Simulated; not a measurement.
# Si₂NH (singlet): correlated methods under varied settings

Aim: run Si₂NH (singlet) at one geometry under a spread of methods and options, and see what each costs and gives.

The runs use an electronic-structure code, Gaussian basis; the settings change from run to run.

17 further runs of the same task are left out: 7 that didn't finish, 10 set aside as unsound or not needed.

## 1. The system

The geometry is a PBE0/def2-TZVP stationary point (not a proven minimum).

4 atoms, charge 0, spin multiplicity 1.

Atoms are counted from 1 here; the program's logs count them from 0.

Bond lengths: N1–Si2 1.576 Å, Si2–Si3 2.341 Å, Si3–H4 1.524 Å. Angles: N1–Si2–Si3 170.0°, Si2–Si3–H4 86.2°.

## 2. HF/cc-pVDZ

File in.yaml:

```yaml
crystal:
  periodic: [false, false, false]
  atoms:
    - {symbol: N, position_ang: [0.000000, -0.058160, 2.214672]}
    - {symbol: Si, position_ang: [0.000000, 0.085636, 0.645153]}
    - {symbol: Si, position_ang: [0.000000, -0.107473, -1.688146]}
    - {symbol: H, position_ang: [0.000000, 1.416707, -1.713659]}
basis:
  gaussian: {orbitals: cc-pVDZ}
magnetization: {spin_polarized: false}
hamiltonian: {xc: hf}
output: {forces: true, orbitals: {seedname: orbitals}}
```

The run is started by

```console
$ dft run in.yaml --threads 1 --pin off --events-out ev --progress --plain --max-ram 2393MiB
```

The program printed:

```text
Functional definition: HF
  name "HF"
  cite "Fock, Z. Phys. 61, 126 (1930) doi:10.1007/BF01340294"
  parent pbe
  exchange = exact_x
  correlation = 0
549 factors; integrals over basis functions are off by at most 1.3e-3 eV
mean field evaluation 1: about -17207.4345 eV, gradient 5.4e1 eV
mean field evaluation 2: about -17207.4396 eV, gradient 5.4e1 eV
mean field evaluation 4: about -17216.2133 eV, gradient 7.2e0 eV
mean field evaluation 8: about -17216.6930 eV, gradient 4.3e-1 eV
mean field evaluation 16: about -17203.7622 eV, gradient 4.8e1 eV
mean field evaluation 32: about -17210.6713 eV, gradient 1.6e1 eV
mean field evaluation 64: about -17216.6990 eV, gradient 3.3e-1 eV
mean field -17216.70436059 eV, -632.7022153502 hartree, gradient 1.6e-5 eV, S^2 0.000000; 0 other end points of the search recorded, 0 dependent functions left out
the calculation of the forces begins
reference -17216.70436059 eV, -632.7022153502 hartree; 18, 18 occupied and 37, 37 virtual orbitals, 549 factors
Total energy: -17216.70436059 eV, -632.7022153502 hartree
Atom 0 at     0.000000    -0.058160     2.214672 Å, force    -0.000000     0.195467    -1.226518 eV/Å
Atom 1 at     0.000000     0.085636     0.645153 Å, force     0.000000    -0.335316     1.563428 eV/Å
Atom 2 at     0.000000    -0.107473    -1.688146 Å, force    -0.000000     0.258054    -0.167684 eV/Å
Atom 3 at     0.000000     1.416707    -1.713659 Å, force    -0.000000    -0.118205    -0.169227 eV/Å
Dipole moment:    -0.000000     0.110987    -1.294782 e Å
```

It took 0.66 s on 1 thread of Arm Neoverse V2, shared host.

## 3. BCCD(T)/6-31G

in.yaml: that of step 2 with these lines changed.

```diff
@@ -8,5 +8,7 @@
 basis:
-  gaussian: {orbitals: cc-pVDZ}
+  gaussian: {orbitals: 6-31G}
 magnetization: {spin_polarized: false}
-hamiltonian: {xc: hf}
-output: {forces: true, orbitals: {seedname: orbitals}}
+hamiltonian: {xc: {name: B3LYP}}
+correlation: {method: bccd_t, electrons: all}
+scf: {lower_state_search: off}
+output: {forces: true}
```

The command is unchanged.

The program printed, shortened:

```text
Functional definition: B3LYP
  name "B3LYP"
  cite "Stephens, Devlin, Chabalowski & Frisch, J. Phys. Chem. 98, 11623 (1994) doi:10.1021/j100096a001"
  cite "Becke, Phys. Rev. A 38, 3098 (1988) doi:10.1103/PhysRevA.38.3098"
  cite "Lee, Yang & Parr, Phys. Rev. B 37, 785 (1988) doi:10.1103/PhysRevB.37.785"
  cite "Vosko, Wilk & Nusair, Can. J. Phys. 58, 1200 (1980) doi:10.1139/p80-159"
[...]
444 factors; integrals over basis functions are off by at most 2.1e-4 eV
[...]
mean field -17255.27713170 eV, -634.1197385429 hartree, gradient 6.6e-7 eV, S^2 0.000000; 0 other end points of the search recorded, 0 dependent functions left out
reference -17212.94051268 eV, -632.5638964909 hartree; 18, 18 occupied and 19, 19 virtual orbitals, 444 factors
second order -8.50595127 eV of doubles, -0.53164475 eV of singles
cycle   1  -6.65520602 eV  change     2.4e0 eV  update   2.7e-1
[...]
cycle  17  -7.94817585 eV  change   -2.3e-6 eV  update   9.0e-7
perturbative correction -0.48149851 eV, -0.0176947438 hartree
[...]
Total energy: -17221.37018704 eV, -632.8736813099 hartree
Atom 0 at     0.000000    -0.058160     2.214672 Å, force    -0.000000    -0.360624     4.329497 eV/Å
Atom 1 at     0.000000     0.085636     0.645153 Å, force     0.000000     0.286647    -3.166742 eV/Å
Atom 2 at     0.000000    -0.107473    -1.688146 Å, force    -0.000000    -0.643133    -0.927294 eV/Å
Atom 3 at     0.000000     1.416707    -1.713659 Å, force    -0.000000     0.717109    -0.235460 eV/Å
Dipole moment:     0.000000     0.078812    -1.023068 e Å
Checks for a lower state left out: starts, cluster_reference, orbital_swaps, neighbouring_geometries, increment
```

It took 4.8 s on 1 thread of Arm Neoverse V2, shared host.

From the report: correlation -8.4297 eV; largest double amplitude 0.10.

## 4. CCSDT(Q)/B on UHF/6-31G

in.yaml: that of step 3 with these lines changed.

```diff
@@ -9,6 +9,3 @@
   gaussian: {orbitals: 6-31G}
-magnetization: {spin_polarized: false}
-hamiltonian: {xc: {name: B3LYP}}
-correlation: {method: bccd_t, electrons: all}
-scf: {lower_state_search: off}
-output: {forces: true}
+magnetization: {spin_polarized: true, initial_magnetization: 0}
+correlation: {method: ccsdt_q_b, electrons: outside_noble_gas}
```

The command is unchanged.

The program printed, shortened:

```text
Functional definition: HF
  name "HF"
  cite "Fock, Z. Phys. 61, 126 (1930) doi:10.1007/BF01340294"
  parent pbe
[...]
782 factors; integrals over basis functions are off by at most 5.8e-8 eV
[...]
mean field -17214.55963419 eV, -632.6233981089 hartree, gradient 2.8e-6 eV, S^2 1.306792; 31 other end points of the search recorded, 0 dependent functions left out
determinant -17214.55963419 eV, -632.6233981089 hartree, with singles and doubles -17220.60435134 eV, -632.8455373667 hartree
determinant -17213.93183453 eV, -632.6003268969 hartree, with singles and doubles -17220.68936865 eV, -632.8486616956 hartree
determinant -17213.46890651 eV, -632.5833146060 hartree, with singles and doubles -17219.38842984 eV, -632.8008530761 hartree
determinant -17213.40408812 eV, -632.5809325741 hartree, with singles and doubles -17219.20562678 eV, -632.7941351873 hartree
[...]
determinant -17214.55077792 eV, -632.6230726468 hartree, with singles and doubles -17220.76137676 eV, -632.8513079445 hartree
determinant -17213.59086667 eV, -632.5877965591 hartree, with singles and doubles -17220.75252576 eV, -632.8509826763 hartree
determinant -17209.08136199 eV, -632.4220753190 hartree, with singles and doubles -17216.34698452 eV, -632.6890820220 hartree
11 core orbitals not correlated: weight in the atoms' cores, before any rotation towards them, 1.000 or more for the frozen orbitals, at most 0.000 for the correlated occupied ones
reference -17214.55963419 eV, -632.6233981089 hartree; 7, 7 occupied and 19, 19 virtual orbitals, 782 factors
second order -4.24527036 eV of doubles, -0.00000000 eV of singles
cycle   1  -4.65610732 eV  change   -4.1e-1 eV  update   1.5e-1
[...]
cycle  40  -6.57292592 eV  change   -4.5e-7 eV  update   3.7e-7
perturbative correction -0.09130945 eV, -0.0033555605 hartree
Total energy: -17221.22386957 eV, -632.8683042418 hartree
```

It took 37 s on 1 thread of Arm Neoverse V2, shared host.

From the report: ⟨S²⟩ of the determinant 1.307 (pure singlet: 0.00); correlation -6.6642 eV; T1 0.131; largest double amplitude 0.15. The determinant is far from a pure spin state, so its energy mixes those of several spin states (harmless only where they are near-degenerate, as at dissociation).

## 5. BCCD(T) on UHF/cc-pVDZ

in.yaml: that of step 4 with these lines changed.

```diff
@@ -8,4 +8,4 @@
 basis:
-  gaussian: {orbitals: 6-31G}
+  gaussian: {orbitals: cc-pVDZ}
 magnetization: {spin_polarized: true, initial_magnetization: 0}
-correlation: {method: ccsdt_q_b, electrons: outside_noble_gas}
+correlation: {method: bccd_t, electrons: outside_noble_gas}
```

Same command.

The program printed, shortened:

```text
Functional definition: HF
  name "HF"
  cite "Fock, Z. Phys. 61, 126 (1930) doi:10.1007/BF01340294"
  parent pbe
[...]
549 factors; integrals over basis functions are off by at most 1.3e-3 eV
[...]
mean field -17217.72197920 eV, -632.7396121443 hartree, gradient 2.3e-6 eV, S^2 1.289905; 31 other end points of the search recorded, 0 dependent functions left out
determinant -17217.72197920 eV, -632.7396121443 hartree, with singles and doubles -17227.01266010 eV, -633.0810383701 hartree
determinant -17217.06765054 eV, -632.7155660096 hartree, with singles and doubles -17226.05556270 eV, -633.0458656894 hartree
determinant -17216.51018015 eV, -632.6950793509 hartree, with singles and doubles -17225.69918653 eV, -633.0327691067 hartree
determinant -17216.12764578 eV, -632.6810214720 hartree, with singles and doubles -17225.32605039 eV, -633.0190566064 hartree
[...]
determinant -17214.68999723 eV, -632.6281888623 hartree, with singles and doubles -17223.20535146 eV, -632.9411223584 hartree
determinant -17214.55140257 eV, -632.6230956024 hartree, with singles and doubles -17223.37678126 eV, -632.9474222871 hartree
11 core orbitals not correlated: weight in the atoms' cores, before any rotation towards them, 1.000 or more for the frozen orbitals, at most 0.000 for the correlated occupied ones
reference -17217.72197920 eV, -632.7396121443 hartree; 7, 7 occupied and 37, 37 virtual orbitals, 549 factors
second order -7.41126679 eV of doubles, -0.00000000 eV of singles
cycle   1  -9.19234295 eV  change    9.8e-2 eV  update   9.0e-2
[...]
cycle  34  -9.35598717 eV  change   -2.9e-6 eV  update   3.3e-6
perturbative correction -0.80839690 eV, -0.0297080380 hartree
WARN: the results are in doubt because among natural orbitals full CI differs from the method by -0.084 eV
Total energy: -17227.88636327 eV, -633.1131463693 hartree
In doubt: among natural orbitals full CI differs from the method by -0.084 eV
```

Run time: 36 s. Hardware: 1 thread of Arm Neoverse V2, shared host.

From the report: ⟨S²⟩ of the determinant 1.290 (pure singlet: 0.00); correlation -10.1644 eV; largest double amplitude 0.09. The determinant is far from a pure spin state, so its energy mixes those of several spin states (harmless only where they are near-degenerate, as at dissociation). The program marks this result as in doubt; its last lines say why.

## 6. CCSD on UHF/cc-pVDZ

in.yaml: that of step 5 with these lines changed.

```diff
@@ -10,2 +10,4 @@
 magnetization: {spin_polarized: true, initial_magnetization: 0}
-correlation: {method: bccd_t, electrons: outside_noble_gas}
+hamiltonian: {pseudopotentials: {relativity: scalar}}
+correlation: {method: ccsd, electrons: outside_noble_gas}
+accuracy: high
```

The command is unchanged.

The program printed, shortened:

```text
Functional definition: HF
  name "HF"
  cite "Fock, Z. Phys. 61, 126 (1930) doi:10.1007/BF01340294"
  parent pbe
[...]
1144 factors; integrals over basis functions are off by at most 3.1e-9 eV
[...]
mean field -17248.01239347 eV, -633.8527643373 hartree, gradient 3.7e-8 eV, S^2 1.281365; 27 other end points of the search recorded, 0 dependent functions left out
determinant -17248.01239347 eV, -633.8527643373 hartree, with singles and doubles -17257.31051726 eV, -634.1944640843 hartree
determinant -17247.36209200 eV, -633.8288661990 hartree, with singles and doubles -17256.35313081 eV, -634.1592807809 hartree
determinant -17246.80000705 eV, -633.8082099583 hartree, with singles and doubles -17255.99423035 eV, -634.1460914326 hartree
determinant -17246.40130759 eV, -633.7935580234 hartree, with singles and doubles -17255.60994186 eV, -634.1319690908 hartree
[...]
determinant -17248.01239347 eV, -633.8527643373 hartree, with singles and doubles -17257.44032689 eV, -634.1992345001 hartree
determinant -17248.00473551 eV, -633.8524829126 hartree, with singles and doubles -17257.44509528 eV, -634.1994097352 hartree
determinant -17246.99435478 eV, -633.8153521054 hartree, with singles and doubles -17257.47384831 eV, -634.2004663894 hartree
11 core orbitals not correlated: weight in the atoms' cores, before any rotation towards them, 1.000 or more for the frozen orbitals, at most 0.000 for the correlated occupied ones
reference -17248.00473551 eV, -633.8524829126 hartree; 7, 7 occupied and 37, 37 virtual orbitals, 1144 factors
second order -7.53364145 eV of doubles, -0.00000000 eV of singles
cycle   1  -9.44035458 eV  change    5.2e-6 eV  update   4.3e-6
[...]
cycle  20  -9.44034308 eV  change  -2.7e-10 eV  update  9.8e-10
WARN: the results are in doubt because among natural orbitals full CI differs from the method by -0.103 eV
Total energy: -17257.44507860 eV, -634.1994091220 hartree
Relativity: scalar
In doubt: among natural orbitals full CI differs from the method by -0.103 eV
```

It took 50 s on 1 thread of Arm Neoverse V2, shared host.

From the report: ⟨S²⟩ of the determinant 1.168 (pure singlet: 0.00); correlation -9.4403 eV; T1 0.097; largest double amplitude 0.11. The determinant is far from a pure spin state, so its energy mixes those of several spin states (harmless only where they are near-degenerate, as at dissociation). The program marks this result as in doubt; its last lines say why.

## 7. The runs in one table

 † marks a result that the program doubts.

```csv
level,correlated,functions,energy (eV),time
HF/cc-pVDZ,,55,-17216.7044,0.66 s
BCCD(T)/6-31G (on B3LYP orbitals),all,37,-17221.3702,4.8 s
CCSDT(Q)/B on UHF/6-31G,outside noble gas,37,-17221.2239,37 s
BCCD(T) on UHF/cc-pVDZ †,outside noble gas,55,-17227.8864,36 s
CCSD on UHF/cc-pVDZ (relativity set) †,outside noble gas,55,-17257.4451,50 s
```

## 8. What came out

| quantity | value |
| --- | --- |
| runs | 5 |
| quickest | HF/cc-pVDZ, 0.66 s |
| slowest | CCSD on UHF/cc-pVDZ (relativity set) †, 50 s |

Total energies in different bases, with other cores or another treatment of relativity can't be set against each other. CCSD on UHF/cc-pVDZ (relativity set) † took 75 times as long as HF/cc-pVDZ; the jobs differ in more than the method.
